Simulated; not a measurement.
In r²SCAN in a plane-wave PAW code, AuI in the tetragonal phase (P4_2/ncm; Au on 4c, I on 4e) relaxes to a = 4.382 Å, c = 14.409 Å. Au has 2 nearest neighbours from 2.62 Å (linear); I has 2 nearest neighbours from 2.62 Å (bent). Against the elements it lies at -0.088 eV/atom, with no fitted shifts.

The Kohn–Sham gap is 1.94 eV (indirect). The valence maximum lies at Γ and the conduction minimum on the Γ–X line, 92 % of the way from Γ (4 equivalent valleys).

Measured, for comparison: ΔH_f (eV/atom) 0.01 [room temperature; 298 K; as given in Amanda Wang, Ryan Kingsbury, Matthew McDermott et al., Scientific Reports (2021), doi:10.1038/s41598-021-94550-5] against -0.09. The calculation is for a static lattice.

The workflow started from a Materials Project entry (that database holds measured and hypothetical structures alike); the Crystallography Open Database files this formula in space group No. 138, but the cells were not matched. Its standing as an ambient phase is unchecked. The r²SCAN relaxation kept the symmetry of its start; whether a distortion lowers the energy is not shown. A crystal of weakly bound layers computed without a dispersion correction: the cell and the soft elastic constants depend strongly on that. The references are the lowest solids computed at this level, not always the standard phases. Spin–orbit coupling is left out wherever it is not named.

Potentials: the later of the program's two PAW sets.
